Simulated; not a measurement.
**Computed properties of K2S**

K₂S:
```xyz
3
Lattice="0.0000 3.7101 3.7101 3.7101 0.0000 3.7101 3.7101 3.7101 0.0000" Properties=species:S:1:pos:R:3 pbc="T T T"
K      1.8551     1.8551     1.8551
K      5.5652     5.5652     5.5652
S      0.0000     0.0000     0.0000
```

Space group Fm-3m (No. 225), anti-fluorite; conventional cell a = b = c = 7.4203 Å, α = β = γ = 90.00°.

Method: DFT-HSE06 with PAW potentials. Structure relaxed to zero pressure with the same functional. Other levels are named where they apply.

**Cell and energy**

```
Item                  Value
---------------  ----------
Volume per atom    34.05 Å³
Density          1.79 g/cm³
```

**Electronic structure**

```
Property                                               Value
----------------------------------------  ------------------
Band gap                                  3.29 eV (indirect)
Valence-band maximum                                    at X
Conduction-band minimum                                 at Γ
Smallest direct gap on the standard path             3.47 eV
```

**Mechanics**

```
Item                                   Value
----------------------------------  --------
Bulk modulus (Birch–Murnaghan fit)  19.6 GPa
Pressure derivative B′                   4.4
```

**Charges**

```
Quantity                    Value
-------------  ------------------
Bader charges  K +0.78, S -1.56 e
```

Measured values beside these (the calculation is for a static lattice, so differences also hold thermal and zero-point effects unless the basis says static lattice):

```tsv
quantity	measured	HSE06	basis and source
a (Å)	7.391	7.420	temperature not stated; as given in Syrotyuk, Shved, Condensed Matter Physics (2015), arXiv:1510.06546
```

Symmetry was held in the HSE06 relaxation. The hybrid was solved on a coarse mesh, the path and, where they were found, the r²SCAN edge points; its band edges are the extreme levels among these.

Potentials: the later of the program's two PAW sets.
